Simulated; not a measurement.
# C4H10: a spread of methods and bases

How do the results and run time of C4H10 respond when the settings are drawn wide?

Computed with an electronic-structure code, Gaussian basis. Level: the settings change from run to run.

### Step 1. The geometry

The structure was relaxed beforehand with PBE0-D4 in a triple-zeta def2 set.

SMILES `CC(C)C`, 14 atoms, charge 0, spin multiplicity 1.

Atoms are counted from 1 here; the program's logs count them from 0.

Bond lengths: C1–C2 1.522 Å, C1–H5 1.093 Å, C1–H6 1.093 Å, C1–H7 1.095 Å, C2–C3 1.522 Å, C2–C4 1.522 Å, C2–H8 1.098 Å, C3–H9 1.095 Å, C3–H10 1.093 Å, C3–H11 1.093 Å, C4–H12 1.093 Å, C4–H13 1.095 Å, C4–H14 1.093 Å. Angles: C2–C1–H5 111.4°, C2–C1–H6 111.4°, C2–C1–H7 110.6°, H5–C1–H6 107.9°, H5–C1–H7 107.7°, H6–C1–H7 107.7°, C1–C2–C3 111.0°, C1–C2–C4 111.0°, C1–C2–H8 107.9°, C3–C2–C4 111.0°, C3–C2–H8 107.9°, C4–C2–H8 107.9°, C2–C3–H9 110.6°, C2–C3–H10 111.4°, C2–C3–H11 111.4°, H9–C3–H10 107.7°, H9–C3–H11 107.7°, H10–C3–H11 107.9° and more.

### Step 2. RPBE/6-31G

This run has finite nuclei, high accuracy.

File in.yaml:

```yaml
crystal:
  periodic: [false, false, false]
  atoms:
    - {symbol: C, position_ang: [-0.528345, 1.079996, -0.808996]}
    - {symbol: C, position_ang: [-0.330692, -0.011523, 0.232498]}
    - {symbol: C, position_ang: [0.860285, 0.298680, 1.127241]}
    - {symbol: C, position_ang: [-0.175161, -1.373191, -0.428478]}
    - {symbol: H, position_ang: [-1.400376, 0.879293, -1.436923]}
    - {symbol: H, position_ang: [-0.668738, 2.057760, -0.340723]}
    - {symbol: H, position_ang: [0.345142, 1.148601, -1.465745]}
    - {symbol: H, position_ang: [-1.228375, -0.042865, 0.863654]}
    - {symbol: H, position_ang: [1.783179, 0.340762, 0.539444]}
    - {symbol: H, position_ang: [0.991682, -0.466876, 1.896443]}
    - {symbol: H, position_ang: [0.742305, 1.262825, 1.628754]}
    - {symbol: H, position_ang: [-0.062142, -2.166959, 0.314602]}
    - {symbol: H, position_ang: [0.711568, -1.390691, -1.070673]}
    - {symbol: H, position_ang: [-1.040332, -1.615810, -1.051078]}
basis:
  gaussian: {orbitals: 6-31G, nuclear_model: gaussian}
hamiltonian: {xc: {name: RPBE}}
accuracy: high
```

On the command line:

```bash
$ dft run in.yaml --threads 4 --pin off --events-out ev --progress --plain --max-ram 10444MiB
```

Standard output:

```text
Functional definition: RPBE
  name "RPBE"
  cite "Hammer, Hansen & Nørskov, Phys. Rev. B 59, 7413 (1999) doi:10.1103/PhysRevB.59.7413"
  cite "Perdew, Burke & Ernzerhof, Phys. Rev. Lett. 77, 3865 (1996) doi:10.1103/PhysRevLett.77.3865"
  parameter kappa = 0.804
  parameter beta = 0.06672455060314922
  exchange = rpbe_x(kappa = kappa, mu = beta*pi^2/3)
  correlation = pbe_c(beta = beta)
1568 factors; integrals over basis functions are off by at most 3.1e-9 eV
mean field evaluation 1: about -4300.6191 eV, gradient 6.4e1 eV
mean field evaluation 2: about -4288.2517 eV, gradient 9.0e1 eV
mean field evaluation 4: about -4310.9991 eV, gradient 3.9e0 eV
mean field evaluation 8: about -4311.0042 eV, gradient 6.0e-2 eV
mean field evaluation 16: about -4311.0042 eV, gradient 2.8e-6 eV
mean field -4311.00422188 eV, -158.4264830505 hartree, gradient 2.4e-8 eV, S^2 0.000000; 0 other end points of the search recorded, 0 dependent functions left out
reference -4311.00422434 eV, -158.4264831409 hartree; 17, 17 occupied and 39, 39 virtual orbitals, 1568 factors
Total energy: -4311.00422434 eV, -158.4264831409 hartree
```

Wall time 0.8 s (4 threads of Intel Xeon 6975P-C, shared host).

### Step 3. B3LYP/def2-SVP

Options: atoms shaken by 0.08 Å, D3(BJ) with three-body dispersion.

File in.yaml:

```yaml
crystal:
  periodic: [false, false, false]
  atoms:
    - {symbol: C, position_ang: [-0.548608, 1.014956, -0.825170]}
    - {symbol: C, position_ang: [-0.356122, -0.089600, 0.149480]}
    - {symbol: C, position_ang: [0.889327, 0.322916, 1.068714]}
    - {symbol: C, position_ang: [-0.111988, -1.554022, -0.350220]}
    - {symbol: H, position_ang: [-1.541756, 0.863362, -1.429656]}
    - {symbol: H, position_ang: [-0.709745, 1.997003, -0.281127]}
    - {symbol: H, position_ang: [0.284096, 1.128995, -1.452549]}
    - {symbol: H, position_ang: [-1.133815, 0.060369, 0.857194]}
    - {symbol: H, position_ang: [1.756460, 0.274861, 0.576496]}
    - {symbol: H, position_ang: [0.873529, -0.349114, 1.803422]}
    - {symbol: H, position_ang: [0.744059, 1.233643, 1.630398]}
    - {symbol: H, position_ang: [-0.174633, -2.156490, 0.469089]}
    - {symbol: H, position_ang: [0.677431, -1.345694, -1.075441]}
    - {symbol: H, position_ang: [-1.051090, -1.591239, -1.137073]}
basis:
  gaussian: {orbitals: def2-SVP}
hamiltonian: {xc: {name: B3LYP}, dispersion: d3bjatm}
output: {forces: true}
```

The command is unchanged.

Standard output:

```text
Functional definition: B3LYP
  name "B3LYP"
  cite "Stephens, Devlin, Chabalowski & Frisch, J. Phys. Chem. 98, 11623 (1994) doi:10.1021/j100096a001"
  cite "Becke, Phys. Rev. A 38, 3098 (1988) doi:10.1103/PhysRevA.38.3098"
  cite "Lee, Yang & Parr, Phys. Rev. B 37, 785 (1988) doi:10.1103/PhysRevB.37.785"
  cite "Vosko, Wilk & Nusair, Can. J. Phys. 58, 1200 (1980) doi:10.1139/p80-159"
  parameter a0 = 0.2
  parameter ax = 0.72
  parameter ac = 0.81
  exchange = (1 - a0 - ax)*slater_x + ax*b88_x + a0*exact_x
  correlation = (1 - ac)*vwn_rpa_c + ac*lyp_c
1097 factors; integrals over basis functions are off by at most 1.4e-3 eV
mean field evaluation 1: about -4296.0694 eV, gradient 6.4e1 eV
mean field evaluation 2: about -4290.8332 eV, gradient 7.7e1 eV
mean field evaluation 4: about -4306.5366 eV, gradient 2.9e0 eV
mean field evaluation 8: about -4306.8038 eV, gradient 1.1e-1 eV
mean field evaluation 16: about -4306.8038 eV, gradient 3.0e-5 eV
mean field -4306.80381102 eV, -158.2721207987 hartree, gradient 3.0e-5 eV, S^2 0.000000; 0 other end points of the search recorded, 0 dependent functions left out
the calculation of the forces begins
reference -4306.80403254 eV, -158.2721289394 hartree; 17, 17 occupied and 89, 89 virtual orbitals, 1097 factors
Total energy: -4307.22917028 eV, -158.2877524632 hartree
Atom 0 at    -0.548608     1.014956    -0.825170 Å, force    -3.591033     0.700258    -0.282320 eV/Å
Atom 1 at    -0.356122    -0.089600     0.149480 Å, force     2.842371     0.752215     1.922283 eV/Å
Atom 2 at     0.889327     0.322916     1.068714 Å, force    -4.729045     1.472163    -1.187532 eV/Å
Atom 3 at    -0.111988    -1.554022    -0.350220 Å, force    -4.023201     5.632323    -5.074278 eV/Å
Atom 4 at    -1.541756     0.863362    -1.429656 Å, force     1.685590     0.219726     0.529409 eV/Å
Atom 5 at    -0.709745     1.997003    -0.281127 Å, force     0.260094    -0.853433    -0.425922 eV/Å
Atom 6 at     0.284096     1.128995    -1.452549 Å, force     1.419423     0.276039    -1.550179 eV/Å
Atom 7 at    -1.133815     0.060369     0.857194 Å, force    -1.576463    -0.794820     0.801807 eV/Å
Atom 8 at     1.756460     0.274861     0.576496 Å, force     3.982250     0.075665    -2.234971 eV/Å
Atom 9 at     0.873529    -0.349114     1.803422 Å, force     0.437738    -3.495083     3.425002 eV/Å
Atom 10 at     0.744059     1.233643     1.630398 Å, force    -0.059616     1.086543    -0.266384 eV/Å
Atom 11 at    -0.174633    -2.156490     0.469089 Å, force     0.503471    -2.660024     1.954996 eV/Å
Atom 12 at     0.677431    -1.345694    -1.075441 Å, force     1.034733    -1.358905     0.440012 eV/Å
Atom 13 at    -1.051090    -1.591239    -1.137073 Å, force     1.813689    -1.052668     1.948077 eV/Å
Dipole moment:    -0.002107     0.005068     0.046921 e Å
```

It took 0.8 s on 4 threads of Intel Xeon 6975P-C, shared host.

Largest force 8.582 eV/Å, dipole 0.23 D.

### Step 4. wB97X/def2-mTZVPP

This run has multiplicity 3, atoms shaken by 0.08 Å, density fitting with def2-universal-jkfit, the search for lower states set to off.

File in.yaml:

```yaml
crystal:
  periodic: [false, false, false]
  atoms:
    - {symbol: C, position_ang: [-0.651002, 0.960568, -0.838783]}
    - {symbol: C, position_ang: [-0.325000, 0.041515, 0.276218]}
    - {symbol: C, position_ang: [0.731178, 0.231109, 1.051803]}
    - {symbol: C, position_ang: [-0.128084, -1.374507, -0.463612]}
    - {symbol: H, position_ang: [-1.401528, 0.808797, -1.399383]}
    - {symbol: H, position_ang: [-0.670059, 2.079510, -0.318300]}
    - {symbol: H, position_ang: [0.327891, 1.107345, -1.572526]}
    - {symbol: H, position_ang: [-1.223075, -0.085294, 0.910780]}
    - {symbol: H, position_ang: [1.710977, 0.254862, 0.646824]}
    - {symbol: H, position_ang: [1.187375, -0.472401, 1.884163]}
    - {symbol: H, position_ang: [0.764298, 1.375982, 1.570166]}
    - {symbol: H, position_ang: [-0.094954, -2.258522, 0.299010]}
    - {symbol: H, position_ang: [0.486395, -1.450120, -1.078661]}
    - {symbol: H, position_ang: [-1.189919, -1.675011, -1.047591]}
basis:
  gaussian: {orbitals: def2-mTZVPP, fitting: {mean_field: def2-universal-jkfit}}
magnetization: {spin_polarized: true, initial_magnetization: 2}
hamiltonian: {xc: {name: wB97X}}
scf: {lower_state_search: off}
```

The command is unchanged.

Standard output:

```text
Functional definition: wB97X
  name "wB97X"
  cite "Chai & Head-Gordon, J. Chem. Phys. 128, 084106 (2008) doi:10.1063/1.2834918"
  cite "Becke, J. Chem. Phys. 107, 8554 (1997) doi:10.1063/1.475007"
  parameter omega = 0.3/bohr
  parameter cx = 0.157706
  parameter cx1 = 0.726479
  parameter cx2 = 1.04760
  parameter cx3 = -5.70635
  parameter cx4 = 13.2794
  parameter css1 = -4.33879
  parameter css2 = 18.2308
  parameter css3 = -31.7430
  parameter css4 = 17.2901
  parameter cos1 = 2.37031
  parameter cos2 = -11.3995
  parameter cos3 = 6.58405
  parameter cos4 = -3.78132
  # The coefficients of nought are those of the uniform gas.
  exchange = spin_sum(e_x_unif_sr(omega)*poly(b97_u_x, 1 - cx, cx1, cx2, cx3, cx4)) + cx*exact_x_sr(omega)
      + exact_x_lr(omega)
  correlation = spin_sum(e_c_pw_same_spin*poly(b97_u_same, 1, css1, css2, css3, css4))
      + integral(e_c_pw_opposite_spin*poly(b97_u_opposite, 1, cos1, cos2, cos3, cos4))
these checks for a lower state are left out or cut short: stability, starts, cluster_reference, orbital_swaps, neighbouring_geometries, increment
480 factors; integrals over basis functions are off by at most 3.1e-1 eV
480 factors; integrals over basis functions are off by at most 3.2e-7 eV
mean field evaluation 1: about -4290.9028 eV, gradient 3.6e1 eV
mean field evaluation 2: about -4291.5323 eV, gradient 3.6e1 eV
mean field evaluation 4: about -4297.5121 eV, gradient 2.3e0 eV
mean field evaluation 8: about -4297.9450 eV, gradient 9.1e-1 eV
mean field evaluation 16: about -4298.3048 eV, gradient 6.2e-6 eV
mean field -4298.30480205 eV, -157.9597879796 hartree, gradient 2.7e-6 eV, S^2 2.007790; 0 other end points of the search recorded, 0 dependent functions left out
reference -4298.30477916 eV, -157.9597871385 hartree; 18, 16 occupied and 108, 110 virtual orbitals, 480 factors
Total energy: -4298.30477916 eV, -157.9597871385 hartree
Checks for a lower state left out: stability, starts, cluster_reference, orbital_swaps, neighbouring_geometries, increment
```

It took 2 s on 4 threads of Intel Xeon 6975P-C, shared host.

⟨S²⟩ 2.008.

### Step 5. BHLYP/x2c-TZVPPall

This run has D4 dispersion.

File in.yaml:

```yaml
crystal:
  periodic: [false, false, false]
  atoms:
    - {symbol: C, position_ang: [-0.528345, 1.079996, -0.808996]}
    - {symbol: C, position_ang: [-0.330692, -0.011523, 0.232498]}
    - {symbol: C, position_ang: [0.860285, 0.298680, 1.127241]}
    - {symbol: C, position_ang: [-0.175161, -1.373191, -0.428478]}
    - {symbol: H, position_ang: [-1.400376, 0.879293, -1.436923]}
    - {symbol: H, position_ang: [-0.668738, 2.057760, -0.340723]}
    - {symbol: H, position_ang: [0.345142, 1.148601, -1.465745]}
    - {symbol: H, position_ang: [-1.228375, -0.042865, 0.863654]}
    - {symbol: H, position_ang: [1.783179, 0.340762, 0.539444]}
    - {symbol: H, position_ang: [0.991682, -0.466876, 1.896443]}
    - {symbol: H, position_ang: [0.742305, 1.262825, 1.628754]}
    - {symbol: H, position_ang: [-0.062142, -2.166959, 0.314602]}
    - {symbol: H, position_ang: [0.711568, -1.390691, -1.070673]}
    - {symbol: H, position_ang: [-1.040332, -1.615810, -1.051078]}
basis:
  gaussian: {orbitals: x2c-TZVPPall}
hamiltonian: {xc: {name: BHLYP}, dispersion: d4}
output: {forces: true}
```

Same command.

Standard output:

```text
Functional definition: BHLYP
  name "BHLYP"
  cite "Becke, J. Chem. Phys. 98, 1372 (1993) doi:10.1063/1.464304"
  cite "Becke, Phys. Rev. A 38, 3098 (1988) doi:10.1103/PhysRevA.38.3098"
  cite "Lee, Yang & Parr, Phys. Rev. B 37, 785 (1988) doi:10.1103/PhysRevB.37.785"
  parameter a = 0.5
  exchange = (1 - a)*b88_x + a*exact_x
  correlation = lyp_c
1474 factors; their error is unknown
mean field evaluation 1: about -4304.1226 eV, gradient 5.8e1 eV
mean field evaluation 2: about -4305.4230 eV, gradient 5.2e1 eV
mean field evaluation 4: about -4312.1186 eV, gradient 1.9e0 eV
mean field evaluation 8: about -4312.1265 eV, gradient 5.1e-2 eV
mean field evaluation 16: about -4312.1178 eV, gradient 2.3e-5 eV
mean field -4312.11780615 eV, -158.4674065176 hartree, gradient 2.3e-5 eV, S^2 0.000000; 0 other end points of the search recorded, 0 dependent functions left out
the calculation of the forces begins
reference -4312.11800530 eV, -158.4674138361 hartree; 17, 17 occupied and 247, 247 virtual orbitals, 1474 factors
Total energy: -4312.36017779 eV, -158.4763135112 hartree
Relativity: scalar
Atom 0 at    -0.528345     1.079996    -0.808996 Å, force    -0.024657     0.171153    -0.167538 eV/Å
Atom 1 at    -0.330692    -0.011523     0.232498 Å, force    -0.203120    -0.007216     0.142894 eV/Å
Atom 2 at     0.860285     0.298680     1.127241 Å, force     0.192725     0.048665     0.135717 eV/Å
Atom 3 at    -0.175161    -1.373191    -0.428478 Å, force     0.030561    -0.212980    -0.107907 eV/Å
Atom 4 at    -1.400376     0.879293    -1.436923 Å, force     0.247674     0.058651     0.180684 eV/Å
Atom 5 at    -0.668738     2.057760    -0.340723 Å, force     0.037377    -0.279496    -0.133783 eV/Å
Atom 6 at     0.345142     1.148601    -1.465745 Å, force    -0.247769    -0.015347     0.182210 eV/Å
Atom 7 at    -1.228375    -0.042865     0.863654 Å, force     0.269423     0.009504    -0.189379 eV/Å
Atom 8 at     1.783179     0.340762     0.539444 Å, force    -0.256873    -0.010843     0.169482 eV/Å
Atom 9 at     0.991682    -0.466876     1.896443 Å, force    -0.038880     0.219976    -0.217960 eV/Å
Atom 10 at     0.742305     1.262825     1.628754 Å, force     0.032700    -0.276377    -0.141221 eV/Å
Atom 11 at    -0.062142    -2.166959     0.314602 Å, force    -0.034640     0.226209    -0.212198 eV/Å
Atom 12 at     0.711568    -1.390691    -1.070673 Å, force    -0.250413     0.000051     0.179233 eV/Å
Atom 13 at    -1.040332    -1.615810    -1.051078 Å, force     0.245892     0.068051     0.179766 eV/Å
Dipole moment:    -0.022230    -0.000775     0.015625 e Å
```

It took 2.7 s on 4 threads of Intel Xeon 6975P-C, shared host; peak memory 0.76 GiB.

Largest force 0.329 eV/Å, dipole 0.13 D.

### Step 6. r2SCANh/def2-SVP

Options: multiplicity 3, restricted open-shell orbitals, D3(BJ) with three-body dispersion.

in.yaml: that of step 5 with these lines changed.

```diff
@@ -18,4 +18,4 @@
 basis:
-  gaussian: {orbitals: x2c-TZVPPall}
-hamiltonian: {xc: {name: BHLYP}, dispersion: d4}
-output: {forces: true}
+  gaussian: {orbitals: def2-SVP}
+magnetization: {spin_polarized: false, initial_magnetization: 2}
+hamiltonian: {xc: {name: r2SCANh}, dispersion: d3bjatm}
```

Launched as before.

Standard output:

```text
Functional definition: r2SCANh
  name "r2SCANh"
  cite "Bursch, Neugebauer, Ehlert & Grimme, J. Chem. Phys. 156, 134105 (2022) doi:10.1063/5.0086040"
  cite "Furness, Kaplan, Ning, Perdew & Sun, J. Phys. Chem. Lett. 11, 8208 (2020) doi:10.1021/acs.jpclett.0c02405"
  cite "Furness, Kaplan, Ning, Perdew & Sun, J. Phys. Chem. Lett. 11, 9248 (2020) doi:10.1021/acs.jpclett.0c03077"
  parent r2scan
  parameter a = 0.1
  parameter k0 = 0.174
  parameter k1 = 0.065
  parameter a1 = 4.9479
  exchange = (1 - a)*r2scan_x(k0 = k0, k1 = k1, a1 = a1) + a*exact_x
  correlation = r2scan_c
1212 factors; their error is unknown
mean field evaluation 1: about -4288.4274 eV, gradient 5.4e1 eV
mean field evaluation 2: about -4283.6423 eV, gradient 6.7e1 eV
mean field evaluation 4: about -4296.2808 eV, gradient 6.2e0 eV
mean field evaluation 8: about -4296.4617 eV, gradient 2.8e-1 eV
mean field evaluation 16: about -4296.4327 eV, gradient 1.6e-2 eV
mean field evaluation 32: about -4296.4327 eV, gradient 3.5e-4 eV
mean field evaluation 64: about -4296.0657 eV, gradient 9.8e-1 eV
mean field evaluation 96: about -4296.3049 eV, gradient 6.5e-1 eV
mean field -4296.43267778 eV, -157.8909886819 hartree, gradient 2.3e-5 eV, S^2 2.000000; 11 other end points of the search recorded, 0 dependent functions left out
reference -4296.43269002 eV, -157.8909891314 hartree; 18, 16 occupied and 88, 90 virtual orbitals, 1212 factors
Total energy: -4296.50438597 eV, -157.8936239092 hartree
```

Wall time 5 s (4 threads of Intel Xeon 6975P-C, shared host).

### Step 7. PBE0-DH/6-31G*

This run has density fitting with cc-pVTZ-jkfit.

in.yaml: that of step 6 with these lines changed.

```diff
@@ -18,4 +18,4 @@
 basis:
-  gaussian: {orbitals: def2-SVP}
-magnetization: {spin_polarized: false, initial_magnetization: 2}
-hamiltonian: {xc: {name: r2SCANh}, dispersion: d3bjatm}
+  gaussian: {orbitals: "6-31G*", fitting: {mean_field: cc-pVTZ-jkfit}}
+hamiltonian: {xc: {name: PBE0-DH}}
+output: {forces: true}
```

The command is unchanged.

Standard output:

```text
Functional definition: PBE0-DH
  name "PBE0-DH"
  cite "Brémond & Adamo, J. Chem. Phys. 135, 024106 (2011) doi:10.1063/1.3604569"
  cite "Perdew, Burke & Ernzerhof, Phys. Rev. Lett. 77, 3865 (1996) doi:10.1103/PhysRevLett.77.3865"
  parameter a = 1/2
  parameter c = 1/8
  exchange = (1 - a)*pbe_x + a*exact_x
  correlation = (1 - c)*pbe_c + c*(mp2_os + mp2_ss)
616 factors; integrals over basis functions are off by at most 1.1e-1 eV
mean field evaluation 1: about -4299.7655 eV, gradient 4.1e1 eV
mean field evaluation 2: about -4299.7643 eV, gradient 4.1e1 eV
mean field evaluation 4: about -4303.6865 eV, gradient 2.1e0 eV
mean field evaluation 8: about -4303.6976 eV, gradient 1.9e-2 eV
mean field -4303.69763097 eV, -158.1579707870 hartree, gradient 2.4e-6 eV, S^2 0.000000; 0 other end points of the search recorded, 0 dependent functions left out
4 core orbitals not correlated: weight in the atoms' cores, before any rotation towards them, 1.000 or more for the frozen orbitals, at most 0.000 for the correlated occupied ones
reference -4303.69764120 eV, -158.1579711632 hartree; 13, 13 occupied and 63, 63 virtual orbitals, 616 factors
second order -17.73264806 eV of doubles, -0.00000000 eV of singles
the calculation of the forces begins
mean field evaluation 16: about -4303.6976 eV, gradient 2.4e-6 eV
Total energy: -4305.91422221 eV, -158.2394290127 hartree
Atom 0 at    -0.528345     1.079996    -0.808996 Å, force     0.018068     0.024887    -0.038807 eV/Å
Atom 1 at    -0.330692    -0.011523     0.232498 Å, force    -0.073815    -0.002620     0.051900 eV/Å
Atom 2 at     0.860285     0.298680     1.127241 Å, force     0.048689     0.007440     0.004005 eV/Å
Atom 3 at    -0.175161    -1.373191    -0.428478 Å, force     0.025788    -0.029262    -0.030319 eV/Å
Atom 4 at    -1.400376     0.879293    -1.436923 Å, force     0.027847     0.005725     0.023798 eV/Å
Atom 5 at    -0.668738     2.057760    -0.340723 Å, force     0.002534    -0.034425    -0.013487 eV/Å
Atom 6 at     0.345142     1.148601    -1.465745 Å, force    -0.035777    -0.003381     0.027877 eV/Å
Atom 7 at    -1.228375    -0.042865     0.863654 Å, force     0.048190     0.001770    -0.033813 eV/Å
Atom 8 at     1.783179     0.340762     0.539444 Å, force    -0.038820    -0.001989     0.023630 eV/Å
Atom 9 at     0.991682    -0.466876     1.896443 Å, force    -0.007745     0.025837    -0.025443 eV/Å
Atom 10 at     0.742305     1.262825     1.628754 Å, force     0.000769    -0.033192    -0.016384 eV/Å
Atom 11 at    -0.062142    -2.166959     0.314602 Å, force    -0.006101     0.028226    -0.023218 eV/Å
Atom 12 at     0.711568    -1.390691    -1.070673 Å, force    -0.036725     0.001563     0.026789 eV/Å
Atom 13 at    -1.040332    -1.615810    -1.051078 Å, force     0.027099     0.009421     0.023471 eV/Å
Dipole moment:    -0.014835    -0.000521     0.010431 e Å
```

Wall time 1 s (4 threads of Intel Xeon 6975P-C, shared host).

Largest force 0.090 eV/Å, dipole 0.09 D.

[end of part 1 of 2]
